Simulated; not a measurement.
**SiH₄ (singlet): correlated methods under varied settings at distance H1–H2 along a hydrogen transfer = 0.836 Å**

Aim: run SiH₄ (singlet) at one geometry under a spread of methods and options, and see what each costs and gives.

The runs use an electronic-structure code, Gaussian basis; the settings change from run to run.

8 further runs of the same task are left out: 1 for a mislabelled method, 5 that didn't finish, 2 set aside as unsound or not needed.

## Step 1: What is computed

The geometry derives from fragments relaxed apart (PBE0/def2-TZVP) and kept rigid, so it is no stationary point. A hydrogen atom is moved between rigid fragments.

5 atoms, charge 0, spin multiplicity 1.

Atoms are counted from 1 here; the program's logs count them from 0.

Bond lengths: H1–H2 0.836 Å, Si3–H4 1.526 Å, Si3–H5 1.526 Å. Angles: H4–Si3–H5 91.2°.

## Step 2: BCCD(T) on RHF/aug-cc-pVDZ

The input, in.yaml:

```yaml
crystal:
  periodic: [false, false, false]
  atoms:
    - {symbol: H, position_ang: [-2.712346, 0.054876, 0.000000]}
    - {symbol: H, position_ang: [-1.876346, 0.054876, 0.000000]}
    - {symbol: Si, position_ang: [0.112654, 0.054876, 0.000000]}
    - {symbol: H, position_ang: [0.724834, -0.819409, 1.090012]}
    - {symbol: H, position_ang: [0.724834, -0.819409, -1.090012]}
basis:
  gaussian: {orbitals: aug-cc-pVDZ}
magnetization: {spin_polarized: false}
correlation: {method: bccd_t, electrons: valence}
scf: {lower_state_search: off}
```

Started as:

```sh
$ dft run in.yaml --threads 1 --pin off --events-out ev --progress --plain --max-ram 2393MiB
```

Standard output:

```text
Functional definition: HF
  name "HF"
  cite "Fock, Z. Phys. 61, 126 (1930) doi:10.1007/BF01340294"
  parent pbe
  exchange = exact_x
  correlation = 0
these checks for a lower state are left out or cut short: stability, starts, cluster_reference, orbital_swaps, neighbouring_geometries, increment
614 factors; integrals over basis functions are off by at most 7.4e-4 eV
mean field evaluation 1: about -7921.3207 eV, gradient 8.8e0 eV
mean field evaluation 2: about -7921.3204 eV, gradient 8.8e0 eV
mean field evaluation 4: about -7921.8713 eV, gradient 4.7e-1 eV
mean field evaluation 8: about -7921.8741 eV, gradient 7.4e-4 eV
mean field -7921.87412503 eV, -291.1235044556 hartree, gradient 1.4e-6 eV, S^2 0.000000; 0 other end points of the search recorded, 0 dependent functions left out
5 core orbitals not correlated: weight in the atoms' cores, before any rotation towards them, 1.000 or more for the frozen orbitals, at most 0.000 for the correlated occupied ones
reference -7921.87412503 eV, -291.1235044556 hartree; 4, 4 occupied and 54, 54 virtual orbitals, 614 factors
second order -3.49038456 eV of doubles, -0.00000000 eV of singles
cycle   1  -4.20115138 eV  change   -7.1e-1 eV  update   7.0e-2
cycle   2  -4.48755623 eV  change   -2.9e-1 eV  update   2.9e-2
cycle   3  -4.49923494 eV  change   -1.2e-2 eV  update   9.8e-3
cycle   4  -4.49921653 eV  change    1.8e-5 eV  update   4.2e-3
cycle   5  -4.49934380 eV  change   -1.3e-4 eV  update   1.6e-3
cycle   6  -4.49911895 eV  change    2.2e-4 eV  update   6.7e-4
cycle   7  -4.49927287 eV  change   -1.5e-4 eV  update   3.5e-4
cycle   8  -4.49939836 eV  change   -1.3e-4 eV  update   1.8e-4
cycle   9  -4.49931291 eV  change    8.5e-5 eV  update   8.9e-5
cycle  10  -4.49930714 eV  change    5.8e-6 eV  update   4.1e-5
cycle  11  -4.49930783 eV  change   -6.9e-7 eV  update   1.5e-5
cycle  12  -4.49930815 eV  change   -3.2e-7 eV  update   4.7e-6
perturbative correction -0.10703203 eV, -0.0039333545 hartree
Total energy: -7926.48046521 eV, -291.2927843350 hartree
Checks for a lower state left out: stability, starts, cluster_reference, orbital_swaps, neighbouring_geometries, increment
```

Wall time 0.96 s (1 thread of Intel Xeon 6975P-C, shared host).

From the report: correlation -4.6063 eV; largest double amplitude 0.08.

## Step 3: CASSCF(2,4)/cc-pVDZ

in.yaml: that of step 2 with these lines changed.

```diff
@@ -9,5 +9,3 @@
 basis:
-  gaussian: {orbitals: aug-cc-pVDZ}
-magnetization: {spin_polarized: false}
-correlation: {method: bccd_t, electrons: valence}
-scf: {lower_state_search: off}
+  gaussian: {orbitals: cc-pVDZ}
+correlation: {active_space: {window: {electrons: 2, orbitals: 4}}}
```

The command is unchanged.

Standard output:

```text
Functional definition: HF
  name "HF"
  cite "Fock, Z. Phys. 61, 126 (1930) doi:10.1007/BF01340294"
  parent pbe
  exchange = exact_x
  correlation = 0
357 factors; integrals over basis functions are off by at most 1.3e-3 eV
mean field evaluation 1: about -7921.3732 eV, gradient 8.7e0 eV
mean field evaluation 2: about -7921.3745 eV, gradient 8.7e0 eV
mean field evaluation 4: about -7921.8446 eV, gradient 4.3e-1 eV
mean field evaluation 8: about -7921.8465 eV, gradient 5.7e-4 eV
mean field -7921.84646904 eV, -291.1224881169 hartree, gradient 1.0e-6 eV, S^2 0.000000; 0 other end points of the search recorded, 0 dependent functions left out
reference -7921.84646904 eV, -291.1224881169 hartree; 9, 9 occupied and 29, 29 virtual orbitals, 357 factors
state -7922.69694829 eV, -291.1537426528 hartree
Total energy: -7922.69694829 eV, -291.1537426528 hartree
```

It took 0.27 s on 1 thread of Intel Xeon 6975P-C, shared host.

From the report: 16 determinants; active occupations 1.91, 0.06, 0.02, 0.01.

## Step 4: BCCD/6-31++G**

in.yaml: that of step 3 with these lines changed.

```diff
@@ -9,3 +9,6 @@
 basis:
-  gaussian: {orbitals: cc-pVDZ}
-correlation: {active_space: {window: {electrons: 2, orbitals: 4}}}
+  gaussian: {orbitals: "6-31++G**"}
+magnetization: {spin_polarized: false}
+hamiltonian: {xc: {name: PBE0}}
+correlation: {method: bccd, electrons: outside_noble_gas, diis_vectors: 1}
+output: {forces: true}
```

Same command.

Standard output:

```text
Functional definition: PBE0
  name "PBE0"
  cite "Adamo & Barone, J. Chem. Phys. 110, 6158 (1999) doi:10.1063/1.478522"
  cite "Perdew, Burke & Ernzerhof, Phys. Rev. Lett. 77, 3865 (1996) doi:10.1103/PhysRevLett.77.3865"
  parent pbe
  parameter a = 0.25
  parameter kappa = 0.804
  parameter beta = 0.06672455060314922
  exchange = (1 - a)*pbe_x(kappa = kappa, mu = beta*pi^2/3) + a*exact_x
  correlation = pbe_c(beta = beta)
420 factors; integrals over basis functions are off by at most 1.1e-3 eV
mean field evaluation 1: about -7934.9805 eV, gradient 9.8e0 eV
mean field evaluation 2: about -7934.9787 eV, gradient 9.8e0 eV
mean field evaluation 4: about -7935.3885 eV, gradient 1.0e0 eV
mean field evaluation 8: about -7935.3947 eV, gradient 1.2e-2 eV
mean field -7935.39465360 eV, -291.6203747161 hartree, gradient 7.7e-6 eV, S^2 0.000000; 0 other end points of the search recorded, 0 dependent functions left out
5 core orbitals not correlated: weight in the atoms' cores, before any rotation towards them, 1.000 or more for the frozen orbitals, at most 0.000 for the correlated occupied ones
reference -7921.27076449 eV, -291.1013313649 hartree; 4, 4 occupied and 38, 38 virtual orbitals, 420 factors
second order -3.23426737 eV of doubles, -0.12463514 eV of singles
cycle   1  -3.89691316 eV  change   -5.4e-1 eV  update   6.3e-2
cycle   2  -4.13416298 eV  change   -2.4e-1 eV  update   2.6e-2
cycle   3  -4.15739765 eV  change   -2.3e-2 eV  update   9.0e-3
cycle   4  -4.16081049 eV  change   -3.4e-3 eV  update   4.2e-3
cycle   5  -4.15897693 eV  change    1.8e-3 eV  update   1.9e-3
cycle   6  -4.15880782 eV  change    1.7e-4 eV  update   9.0e-4
cycle   7  -4.15856336 eV  change    2.4e-4 eV  update   4.7e-4
cycle   8  -4.15865889 eV  change   -9.6e-5 eV  update   2.8e-4
cycle   9  -4.15868146 eV  change   -2.3e-5 eV  update   1.7e-4
cycle  10  -4.15875213 eV  change   -7.1e-5 eV  update   9.9e-5
cycle  11  -4.15876884 eV  change   -1.7e-5 eV  update   5.5e-5
cycle  12  -4.15878868 eV  change   -2.0e-5 eV  update   3.5e-5
cycle  13  -4.15879350 eV  change   -4.8e-6 eV  update   2.2e-5
cycle  14  -4.15880017 eV  change   -6.7e-6 eV  update   1.5e-5
cycle  15  -4.15880076 eV  change   -6.0e-7 eV  update   8.6e-6
cycle  16  -4.15880206 eV  change   -1.3e-6 eV  update   5.5e-6
cycle  17  -4.15880178 eV  change    2.8e-7 eV  update   3.3e-6
the calculation of the forces begins
mean field evaluation 16: about -7921.2659 eV, gradient 1.0e1 eV
Total energy: -7925.42956627 eV, -291.2541645114 hartree
Atom 0 at    -2.712346     0.054876     0.000000 Å, force     1.799750    -0.285501    -0.000000 eV/Å
Atom 1 at    -1.876346     0.054876     0.000000 Å, force    -2.712423     0.140025     0.000000 eV/Å
Atom 2 at     0.112654     0.054876     0.000000 Å, force     1.523441     0.135755     0.000000 eV/Å
Atom 3 at     0.724834    -0.819409     1.090012 Å, force    -0.305384     0.004860    -0.029302 eV/Å
Atom 4 at     0.724834    -0.819409    -1.090012 Å, force    -0.305384     0.004860     0.029303 eV/Å
Dipole moment:    -0.070369    -0.004296     0.000000 e Å
```

Wall time 1.8 s (1 thread of Intel Xeon 6975P-C, shared host).

From the report: correlation -4.1588 eV; largest double amplitude 0.09.

## Step 5: CCSDT/6-31++G**

in.yaml: that of step 4 with these lines changed.

```diff
@@ -10,5 +10,5 @@
   gaussian: {orbitals: "6-31++G**"}
-magnetization: {spin_polarized: false}
-hamiltonian: {xc: {name: PBE0}}
-correlation: {method: bccd, electrons: outside_noble_gas, diis_vectors: 1}
-output: {forces: true}
+magnetization: {spin_polarized: true, initial_magnetization: 0}
+hamiltonian: {xc: {name: PBE}, pseudopotentials: {relativity: none}}
+correlation: {method: ccsdt, electrons: valence}
+accuracy: high
```

Launched as before.

Standard output:

```text
Functional definition: PBE
  name "PBE"
  cite "Perdew, Burke & Ernzerhof, Phys. Rev. Lett. 77, 3865 (1996) doi:10.1103/PhysRevLett.77.3865"
  parent pbe
  parameter kappa = 0.804
  parameter beta = 0.06672455060314922
  exchange = pbe_x(kappa = kappa, mu = beta*pi^2/3)
  correlation = pbe_c(beta = beta)
896 factors; integrals over basis functions are off by at most 3.7e-9 eV
mean field evaluation 1: about -7933.4845 eV, gradient 1.1e1 eV
mean field evaluation 2: about -7933.4795 eV, gradient 1.1e1 eV
mean field evaluation 4: about -7934.2471 eV, gradient 5.2e0 eV
mean field evaluation 8: about -7934.6354 eV, gradient 5.5e-2 eV
mean field evaluation 16: about -7934.6355 eV, gradient 6.5e-7 eV
mean field -7934.63547412 eV, -291.5924753850 hartree, gradient 9.0e-8 eV, S^2 0.000000; 2 other end points of the search recorded, 0 dependent functions left out
5 core orbitals not correlated: weight in the atoms' cores, before any rotation towards them, 1.000 or more for the frozen orbitals, at most 0.000 for the correlated occupied ones
reference -7921.08300205 eV, -291.0944312225 hartree; 4, 4 occupied and 38, 38 virtual orbitals, 896 factors
second order -3.29151591 eV of doubles, -0.22818844 eV of singles
cycle   1  -4.03853995 eV  change   -5.2e-1 eV  update   6.7e-2
cycle   2  -4.35382113 eV  change   -3.2e-1 eV  update   3.2e-2
cycle   3  -4.39748734 eV  change   -4.4e-2 eV  update   1.3e-2
cycle   4  -4.39644247 eV  change    1.0e-3 eV  update   6.6e-3
cycle   5  -4.39960786 eV  change   -3.2e-3 eV  update   2.9e-3
cycle   6  -4.39921952 eV  change    3.9e-4 eV  update   1.4e-3
cycle   7  -4.39932304 eV  change   -1.0e-4 eV  update   5.4e-4
cycle   8  -4.39954612 eV  change   -2.2e-4 eV  update   2.5e-4
cycle   9  -4.39952716 eV  change    1.9e-5 eV  update   8.6e-5
cycle  10  -4.39946235 eV  change    6.5e-5 eV  update   4.4e-5
cycle  11  -4.39946621 eV  change   -3.9e-6 eV  update   2.5e-5
cycle  12  -4.39948111 eV  change   -1.5e-5 eV  update   1.5e-5
cycle  13  -4.39948810 eV  change   -7.0e-6 eV  update   6.6e-6
cycle  14  -4.39948646 eV  change    1.6e-6 eV  update   2.7e-6
cycle  15  -4.39948330 eV  change    3.2e-6 eV  update   1.0e-6
cycle  16  -4.39948253 eV  change    7.7e-7 eV  update   3.9e-7
cycle  17  -4.39948247 eV  change    5.9e-8 eV  update   1.9e-7
cycle  18  -4.39948256 eV  change   -8.9e-8 eV  update   8.0e-8
cycle  19  -4.39948258 eV  change   -2.3e-8 eV  update   3.9e-8
cycle  20  -4.39948261 eV  change   -2.5e-8 eV  update   2.8e-8
cycle  21  -4.39948259 eV  change    1.7e-8 eV  update   1.9e-8
cycle  22  -4.39948259 eV  change   8.3e-10 eV  update   8.0e-9
cycle  23  -4.39948259 eV  change    2.9e-9 eV  update   3.5e-9
cycle  24  -4.39948259 eV  change  -9.4e-11 eV  update   1.5e-9
cycle  25  -4.39948259 eV  change  -3.8e-10 eV  update  7.3e-10
cycle  26  -4.39948259 eV  change  -6.8e-10 eV  update  4.0e-10
cycle  27  -4.39948259 eV  change  -4.3e-10 eV  update  2.1e-10
Total energy: -7925.48248464 eV, -291.2561092255 hartree
```

Wall time 11 s (1 thread of Intel Xeon 6975P-C, shared host).

From the report: ⟨S²⟩ of the determinant 0.000 (pure singlet: 0.00); correlation -4.3995 eV; T1 0.024; largest double amplitude 0.10. The orbitals are Kohn-Sham ones, so correlation energy and T1 don't compare with those on Hartree-Fock orbitals.

## Step 6: All runs side by side

```
                            level         correlated  functions  energy (eV)    time
       BCCD(T) on RHF/aug-cc-pVDZ            valence         63   -7926.4805  0.96 s
              CASSCF(2,4)/cc-pVDZ                            38   -7922.6969  0.27 s
BCCD/6-31++G** (on PBE0 orbitals)  outside noble gas         47   -7925.4296   1.8 s
CCSDT/6-31++G** (on PBE orbitals)            valence         47   -7925.4825    11 s
```

## Step 7: Summary of results

| quantity | value |
| --- | --- |
| runs | 4 |
| quickest | CASSCF(2,4)/cc-pVDZ, 0.27 s |
| slowest | CCSDT/6-31++G** (on PBE orbitals), 11 s |

What this shows: Total energies in different bases, with other cores or another treatment of relativity can't be set against each other. CCSDT/6-31++G** (on PBE orbitals) took 39 times as long as CASSCF(2,4)/cc-pVDZ; the jobs differ in more than the method.
